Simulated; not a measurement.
In plane-wave PAW HSE06, SnTe in the rock salt structure (Fm-3m) relaxes to a = 6.364 Å. Sn has 6 nearest neighbours from 3.18 Å (octahedral); Te has 6 nearest neighbours from 3.18 Å (octahedral).

The Kohn–Sham gap is 0.23 eV (direct). The valence maximum lies at L and the conduction minimum at L (4 equivalent valleys).

The bulk modulus is 43.4 GPa. Bader charges are Sn +0.75, Te -0.75 e.

Measured, for comparison: gap (eV) 0.30 [bulk gap, ARPES or transport; 0 K or low temperature; 4 K; as given in Yoichi Ando, Journal of the Physical Society of Japan (2013), arXiv:1304.5693] against 0.23 (no spin–orbit coupling); a (Å) 6.316 [room temperature; as given in Ayanesh Maiti, Ankita Singh, Kartik K. Iyer et al., Applied Physics Letters (2022), arXiv:2109.01420] against 6.364; B₀ (GPa) 37.8 [temperature not stated; as given in Cormac Toher, Corey Oses, Jose J. Plata et al., Physical Review Materials (2017), arXiv:1611.05714] against 43.4. The calculation is for a static lattice.

Symmetry was held in the HSE06 relaxation. The volume moved by -29 % from the start of the relaxation. The hybrid was solved on a coarse mesh, the path and, where they were found, the r²SCAN edge points; its band edges are the extreme levels among these. Spin–orbit coupling is left out wherever it is not named.

Potentials: the later of the program's two PAW sets.
